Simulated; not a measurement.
# SiNH (singlet): correlated methods under varied settings at scale of all distances = 1.769, part 2 of 2

Gaussian basis; the settings change from run to run. The steps go on from the part before.

### Step 7. MRCISD+Q(relaxed)(8,5)/6-31G

Input file in.yaml:

```yaml
crystal:
  periodic: [false, false, false]
  atoms:
    - {symbol: Si, position_ang: [0.000000, 0.000000, 2.412261]}
    - {symbol: N, position_ang: [0.000000, 0.000000, -0.321970]}
    - {symbol: H, position_ang: [0.000000, 0.000000, -2.090291]}
basis:
  gaussian: {orbitals: 6-31G}
correlation: {method: fic_mrcisd_q_relaxed, electrons: valence, active_space: {window: {electrons: 8, orbitals: 5}}}
```

The run is started by

```sh
dft run in.yaml --threads 1 --pin off --events-out ev --progress --plain --max-ram 2393MiB
```

Output:

```text
Functional definition: HF
  name "HF"
  cite "Fock, Z. Phys. 61, 126 (1930) doi:10.1007/BF01340294"
  parent pbe
  exchange = exact_x
  correlation = 0
304 factors; integrals over basis functions are off by at most 2.1e-4 eV
mean field evaluation 1: about -9329.3485 eV, gradient 6.0e1 eV
mean field evaluation 2: about -9329.3486 eV, gradient 6.0e1 eV
mean field evaluation 4: about -9338.1397 eV, gradient 3.2e1 eV
mean field evaluation 8: about -9344.2029 eV, gradient 1.1e1 eV
mean field evaluation 16: about -9347.1113 eV, gradient 5.7e-2 eV
mean field evaluation 32: about -9323.0437 eV, gradient 4.8e1 eV
mean field evaluation 64: about -9346.1045 eV, gradient 5.7e-6 eV
mean field evaluation 96: about -9345.8261 eV, gradient 6.1e0 eV
mean field evaluation 128: about -9345.8195 eV, gradient 5.0e0 eV
mean field evaluation 160: about -9346.1064 eV, gradient 4.3e-3 eV
mean field evaluation 192: about -9347.1101 eV, gradient 2.9e-6 eV
mean field -9347.11012263 eV, -343.4999613078 hartree, gradient 2.9e-6 eV, S^2 0.000000; 16 other end points of the search recorded, 0 dependent functions left out; unrestricted orbitals would lower it
[... 1 line left out ...]
state -9348.90112037 eV, -343.5657792608 hartree
contracted CI cycle   1: correlation 0.00000000 eV, 0.0000000000 hartree, residual 1.16e1 eV
contracted CI cycle   2: correlation -2.55567717 eV, -0.0939194037 hartree, residual 3.92e0 eV
contracted CI cycle   3: correlation -2.96908454 eV, -0.1091118443 hartree, residual 2.16e0 eV
contracted CI cycle   4: correlation -3.17798718 eV, -0.1167888747 hartree, residual 1.78e0 eV
contracted CI cycle   5: correlation -3.35328448 eV, -0.1232309317 hartree, residual 2.16e0 eV
contracted CI cycle   6: correlation -3.59910137 eV, -0.1322645359 hartree, residual 2.16e0 eV
contracted CI cycle   7: correlation -1.89410831 eV, -0.0696071965 hartree, residual 5.21e0 eV
contracted CI cycle   8: correlation -2.42390468 eV, -0.0890768539 hartree, residual 2.37e0 eV
contracted CI cycle   9: correlation -2.61173853 eV, -0.0959796207 hartree, residual 1.89e0 eV
contracted CI cycle  10: correlation -2.92484252 eV, -0.1074859799 hartree, residual 3.02e0 eV
contracted CI cycle  11: correlation -1.52009508 eV, -0.0558624639 hartree, residual 4.36e0 eV
contracted CI cycle  12: correlation -2.09333383 eV, -0.0769285995 hartree, residual 3.83e0 eV
contracted CI cycle  13: correlation -3.03033516 eV, -0.1113627631 hartree, residual 3.14e0 eV
contracted CI cycle  14: correlation -3.26853988 eV, -0.1201166251 hartree, residual 1.71e0 eV
contracted CI cycle  15: correlation -3.37009005 eV, -0.1238485250 hartree, residual 1.16e0 eV
contracted CI cycle  16: correlation -3.49872060 eV, -0.1285756104 hartree, residual 1.99e0 eV
contracted CI cycle  17: correlation -2.38034241 eV, -0.0874759702 hartree, residual 3.67e0 eV
contracted CI cycle  18: correlation -2.69272318 eV, -0.0989557517 hartree, residual 1.91e0 eV
contracted CI cycle  19: correlation -2.84215434 eV, -0.1044472456 hartree, residual 1.73e0 eV
contracted CI cycle  20: correlation -0.53487062 eV, -0.0196561327 hartree, residual 7.52e0 eV
contracted CI cycle  21: correlation -1.70184412 eV, -0.0625416180 hartree, residual 4.93e0 eV
contracted CI cycle  22: correlation -2.71083933 eV, -0.0996215080 hartree, residual 3.55e0 eV
contracted CI cycle  23: correlation -3.16849175 eV, -0.1164399242 hartree, residual 2.46e0 eV
contracted CI cycle  24: correlation -3.50538971 eV, -0.1288206958 hartree, residual 2.06e0 eV
contracted CI cycle  25: correlation -3.67301777 eV, -0.1349809134 hartree, residual 1.56e0 eV
contracted CI cycle  26: correlation -3.79668054 eV, -0.1395254363 hartree, residual 1.61e0 eV
contracted CI cycle  27: correlation -2.03300271 eV, -0.0747114716 hartree, residual 4.56e0 eV
contracted CI cycle  28: correlation -2.51490519 eV, -0.0924210612 hartree, residual 2.14e0 eV
contracted CI cycle  29: correlation -2.72777055 eV, -0.1002437186 hartree, residual 1.95e0 eV
[... 155 lines left out ...]
contracted CI cycle  11: correlation -4.59742220 eV, -0.1689521496 hartree, residual 1.91e-1 eV
contracted CI cycle  12: correlation -4.59833091 eV, -0.1689855442 hartree, residual 9.96e-2 eV
contracted CI cycle  13: correlation -4.59869167 eV, -0.1689988016 hartree, residual 6.62e-2 eV
contracted CI cycle  14: correlation -4.59886742 eV, -0.1690052603 hartree, residual 4.44e-2 eV
contracted CI cycle  15: correlation -4.59893140 eV, -0.1690076116 hartree, residual 2.65e-2 eV
contracted CI cycle  16: correlation -4.59895936 eV, -0.1690086393 hartree, residual 1.81e-2 eV
contracted CI cycle  17: correlation -4.59897574 eV, -0.1690092412 hartree, residual 1.49e-2 eV
contracted CI cycle  18: correlation -4.59898319 eV, -0.1690095149 hartree, residual 8.82e-3 eV
contracted CI cycle  19: correlation -4.59898538 eV, -0.1690095953 hartree, residual 3.70e-3 eV
contracted CI cycle  20: correlation -4.59898579 eV, -0.1690096103 hartree, residual 1.72e-3 eV
contracted CI cycle  21: correlation -4.59898589 eV, -0.1690096142 hartree, residual 1.03e-3 eV
contracted CI cycle  22: correlation -4.59898593 eV, -0.1690096155 hartree, residual 5.65e-4 eV
contracted CI cycle  23: correlation -4.59898594 eV, -0.1690096159 hartree, residual 4.26e-4 eV
contracted CI cycle  24: correlation -4.59898594 eV, -0.1690096162 hartree, residual 3.96e-4 eV
contracted CI cycle  25: correlation -4.59898595 eV, -0.1690096163 hartree, residual 2.66e-4 eV
contracted CI cycle  26: correlation -4.59898595 eV, -0.1690096164 hartree, residual 1.58e-4 eV
contracted CI cycle  27: correlation -4.59898595 eV, -0.1690096165 hartree, residual 1.20e-4 eV
contracted CI cycle  28: correlation -4.59898595 eV, -0.1690096165 hartree, residual 8.06e-5 eV
contracted CI cycle  29: correlation -4.59898595 eV, -0.1690096165 hartree, residual 3.79e-5 eV
contracted CI cycle  30: correlation -4.59898595 eV, -0.1690096165 hartree, residual 1.69e-5 eV
contracted CI cycle  31: correlation -4.59898595 eV, -0.1690096165 hartree, residual 8.81e-6 eV
state -9347.49575393 eV, -343.5141329966 hartree; corrected -9355.61933952 eV, -343.8126692609 hartree
state -9347.49575393 eV, -343.5141329966 hartree; corrected -9355.61933952 eV, -343.8126692609 hartree
state -9348.64255582 eV, -343.5562771888 hartree
contracted CI cycle   1: correlation 0.00000000 eV, 0.0000000000 hartree, residual 1.41e1 eV
contracted CI cycle   2: correlation -3.89763919 eV, -0.1432355984 hartree, residual 3.91e0 eV
contracted CI cycle   3: correlation -4.36757697 eV, -0.1605054931 hartree, residual 2.75e0 eV
contracted CI cycle   4: correlation -4.56205027 eV, -0.1676522552 hartree, residual 1.77e0 eV
contracted CI cycle   5: correlation -4.64905465 eV, -0.1708496071 hartree, residual 9.95e-1 eV
contracted CI cycle   6: correlation -4.68182614 eV, -0.1720539374 hartree, residual 5.61e-1 eV
contracted CI cycle   7: correlation -4.69477402 eV, -0.1725297631 hartree, residual 4.16e-1 eV
contracted CI cycle   8: correlation -4.70036355 eV, -0.1727351744 hartree, residual 2.29e-1 eV
contracted CI cycle   9: correlation -4.70184110 eV, -0.1727894732 hartree, residual 1.02e-1 eV
contracted CI cycle  10: correlation -4.70210428 eV, -0.1727991450 hartree, residual 5.92e-2 eV
contracted CI cycle  11: correlation -4.70219296 eV, -0.1728024039 hartree, residual 3.57e-2 eV
contracted CI cycle  12: correlation -4.70223044 eV, -0.1728037813 hartree, residual 1.90e-2 eV
contracted CI cycle  13: correlation -4.70224187 eV, -0.1728042016 hartree, residual 8.17e-3 eV
contracted CI cycle  14: correlation -4.70224365 eV, -0.1728042668 hartree, residual 4.21e-3 eV
contracted CI cycle  15: correlation -4.70224414 eV, -0.1728042850 hartree, residual 2.36e-3 eV
contracted CI cycle  16: correlation -4.70224430 eV, -0.1728042909 hartree, residual 1.33e-3 eV
contracted CI cycle  17: correlation -4.70224435 eV, -0.1728042924 hartree, residual 7.99e-4 eV
contracted CI cycle  18: correlation -4.70224436 eV, -0.1728042929 hartree, residual 3.87e-4 eV
contracted CI cycle  19: correlation -4.70224437 eV, -0.1728042931 hartree, residual 1.73e-4 eV
contracted CI cycle  20: correlation -4.70224437 eV, -0.1728042932 hartree, residual 8.86e-5 eV
state -9348.64255582 eV, -343.5562771888 hartree; corrected -9354.92187861 eV, -343.7870380452 hartree
state -9347.49575393 eV, -343.5141329966 hartree; corrected -9355.61933952 eV, -343.8126692609 hartree
the orbitals are reached from a further start. From the first start the search ends at -9348.90111697 eV, -343.5657791358 hartree
WARN: 2 active orbitals are nearly empty or full. The corrections depend on them more than the energy does, and are more stable in an active space without them
WARN: the results are in doubt because another end's mean lies 1.405 eV lower, and its corrected mean 2.146 eV higher
Total energy: -9355.61933952 eV, -343.8126692609 hartree
In doubt: another end's mean lies 1.405 eV lower, and its corrected mean 2.146 eV higher
```

Run time: 17 s. Hardware: 1 thread of Intel Xeon at 2.50GHz, shared host.

From the report: 13 determinants; active occupations 2.00, 2.00, 1.99, 1.96, 0.05. The program marks this result as in doubt; its last lines say why.

### Step 8. BCCD on RHF/6-31G

in.yaml: that of step 7 with these lines changed.

```diff
@@ -8,2 +8,5 @@
   gaussian: {orbitals: 6-31G}
-correlation: {method: fic_mrcisd_q_relaxed, electrons: valence, active_space: {window: {electrons: 8, orbitals: 5}}}
+magnetization: {spin_polarized: false}
+hamiltonian: {pseudopotentials: {relativity: none}}
+correlation: {method: bccd, electrons: all}
+output: {forces: true}
```

Launched as before.

Output (excerpt; [...] marks lines left out):

```text
Functional definition: HF
  name "HF"
  cite "Fock, Z. Phys. 61, 126 (1930) doi:10.1007/BF01340294"
  parent pbe
[...]
304 factors; integrals over basis functions are off by at most 2.1e-4 eV
[...]
mean field -9347.11012263 eV, -343.4999613078 hartree, gradient 2.9e-6 eV, S^2 0.000000; 16 other end points of the search recorded, 0 dependent functions left out; unrestricted orbitals would lower it
[...]
determinant -9347.11012263 eV, -343.4999613078 hartree, with singles and doubles -9352.45075610 eV, -343.6962259677 hartree
determinant -9346.58017925 eV, -343.4804862478 hartree, with singles and doubles -9351.29396610 eV, -343.6537147196 hartree
determinant -9346.10450888 eV, -343.4630056842 hartree, with singles and doubles -9351.00936077 eV, -343.6432556667 hartree
determinant -9344.65382157 eV, -343.4096939088 hartree, with singles and doubles -9353.34420869 eV, -343.7290597451 hartree
unrestricted determinant -9352.94637636 eV, -343.7144396766 hartree, S^2 2.7099
reference -9344.65382157 eV, -343.4096939088 hartree; 11, 11 occupied and 13, 13 virtual orbitals, 304 factors
second order -12.17206548 eV of doubles, -0.00000000 eV of singles
cycle   1  -7.19648781 eV  change    7.1e-1 eV  update   2.3e-1
[...]
cycle  39  -11.36845219 eV  change    1.9e-5 eV  update   6.2e-7
WARN: the results are in doubt because among natural orbitals full CI differs from the method by +1.032 eV
[...]
Total energy: -9356.02227376 eV, -343.8274768209 hartree
Atom 0 at     0.000000     0.000000     2.412261 Å, force     0.000000     0.000000     2.337398 eV/Å
Atom 1 at     0.000000     0.000000    -0.321970 Å, force    -0.000000    -0.000000    -0.781783 eV/Å
Atom 2 at     0.000000     0.000000    -2.090291 Å, force     0.000000     0.000000    -1.555615 eV/Å
Dipole moment:    -0.000000    -0.000000    -0.435231 e Å
In doubt: among natural orbitals full CI differs from the method by +1.032 eV
```

Wall time 16 s (1 thread of Intel Xeon at 2.50GHz, shared host).

From the report: correlation -11.3685 eV; largest double amplitude 0.70. The program marks this result as in doubt; its last lines say why.

### Step 9. CCSDT(Q)/cc-pVDZ

Input file in.yaml:

```yaml
crystal:
  periodic: [false, false, false]
  atoms:
    - {symbol: Si, position_ang: [0.000000, 0.000000, 2.412261]}
    - {symbol: N, position_ang: [0.000000, 0.000000, -0.321970]}
    - {symbol: H, position_ang: [0.000000, 0.000000, -2.090291]}
basis:
  gaussian: {orbitals: cc-pVDZ}
magnetization: {spin_polarized: true, initial_magnetization: 0}
hamiltonian: {xc: {name: PBE}}
correlation: {method: ccsdt_q, electrons: outside_noble_gas}
scf: {lower_state_search: full}
```

The command is unchanged.

Output (excerpt; [...] marks lines left out):

```text
Functional definition: PBE
  name "PBE"
  cite "Perdew, Burke & Ernzerhof, Phys. Rev. Lett. 77, 3865 (1996) doi:10.1103/PhysRevLett.77.3865"
  parent pbe
[...]
660 factors; integrals over basis functions are off by at most 1.7e-7 eV
[...]
mean field -9369.13576411 eV, -344.3093887028 hartree, gradient 5.4e-6 eV, S^2 1.671597; 20 other end points of the search recorded, 0 dependent functions left out
6 core orbitals not correlated: weight in the atoms' cores, before any rotation towards them, 1.000 or more for the frozen orbitals, at most 0.000 for the correlated occupied ones
reference -9351.09569300 eV, -343.6464283174 hartree; 5, 5 occupied and 26, 26 virtual orbitals, 660 factors
second order -5.83005422 eV of doubles, -1.02102300 eV of singles
cycle   1  -6.39793681 eV  change    4.4e-1 eV  update   2.0e-1
[...]
cycle   8  -7.73026847 eV  change    3.0e-7 eV  update   1.8e-7
perturbative correction -0.04264842 eV, -0.0015673005 hartree
Total energy: -9358.86860989 eV, -343.9320777445 hartree
```

Run time: 1.8 min. Hardware: 1 thread of Intel Xeon at 2.50GHz, shared host; peak memory 0.52 GiB.

From the report: ⟨S²⟩ of the determinant 1.672 (pure singlet: 0.00); correlation -7.7729 eV; T1 0.060; largest double amplitude 0.17. The determinant is far from a pure spin state, so its energy mixes those of several spin states (harmless only where they are near-degenerate, as at dissociation). The orbitals are Kohn-Sham ones, so correlation energy and T1 don't compare with those on Hartree-Fock orbitals.

### Step 10. All runs side by side

 † marks a result that the program doubts.

| level | correlated | functions | energy (eV) | time |
| --- | --- | --- | --- | --- |
| NEVPT2(2,2)/6-31G † | valence | 24 | -9352.6735 | 7.5 s |
| MP2 on RHF/6-31G | outside noble gas | 24 | -9350.7818 | 3.9 s |
| CASCI(4,5)/6-31G |  | 24 | -9347.7136 | 4.6 s |
| CCSDT(Q) on RHF/6-31G † | outside noble gas | 24 | -9354.0237 | 18 s |
| NEVPT4(SD)(4,3)/6-31G (mean of several states) † | all | 24 | -9354.2565 | 13 s |
| MRCISD+Q(relaxed)(8,5)/6-31G † | valence | 24 | -9355.6193 | 17 s |
| BCCD on RHF/6-31G † | all | 24 | -9356.0223 | 16 s |
| CCSDT(Q)/cc-pVDZ (on PBE orbitals) | outside noble gas | 37 | -9358.8686 | 1.8 min |

### Step 11. Results

The summary covers parts 1 to 2.

| quantity | value |
| --- | --- |
| runs | 8 |
| quickest | MP2 on RHF/6-31G, 3.9 s |
| slowest | CCSDT(Q)/cc-pVDZ (on PBE orbitals), 1.8 min |

What this shows: Total energies in different bases, with other cores or another treatment of relativity can't be set against each other. CCSDT(Q)/cc-pVDZ (on PBE orbitals) took 28 times as long as MP2 on RHF/6-31G; the jobs differ in more than the method.
